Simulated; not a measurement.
For HfO2 (P2₁/c, No. 14), PBEsol-D3(BJ) (PAW) gives:

- equilibrium volume per atom: 11.22 Å³/atom
- bulk modulus B0: 167 GPa
- cohesive energy: 8.40 eV/atom
- band gap: 4.04 eV

Task: What does r²SCAN+rVV10 (plane waves, PAW) give for the same quantities?

Result: 
- equilibrium volume per atom: 11.41 Å³/atom (rises by 1.7 %)
- bulk modulus: 179 GPa (rises by 7.2 %)
- cohesive energy: 7.99 eV/atom (drops by 0.41 eV/atom)
- band gap: 4.59 eV (grows by 0.55 eV)

For comparison: band gap 5.7 eV (measured, temperature not stated, no zero-point or thermal correction, our sources range from 5.70 to 5.84; as tabulated in Choudhary et al. (2018), arXiv:1804.01032).

Changes are worked out from the printed values.

Unless a cell is named, each level is at its own relaxed cell (PBEsol-D3(BJ) 11.22, r²SCAN+rVV10 11.42 Å³/atom).

Levels without +SOC leave out spin–orbit coupling, which shifts energies and cells of such heavy elements.

Spin–orbit coupling is included only where a level's name says +SOC; with heavier elements it mostly lowers gaps and can invert bands. Density-functional gaps are differences of (generalised) Kohn–Sham levels.

Caveats: the relaxation could not lower the start's symmetry, so the cell can be a saddle point above a distorted one (PBEsol-D3(BJ), r²SCAN+rVV10). The program's density-functional and Hartree–Fock values are scalar-relativistic unless marked +SOC, with PAW data made under PBE.

The program is a code for electronic structure.
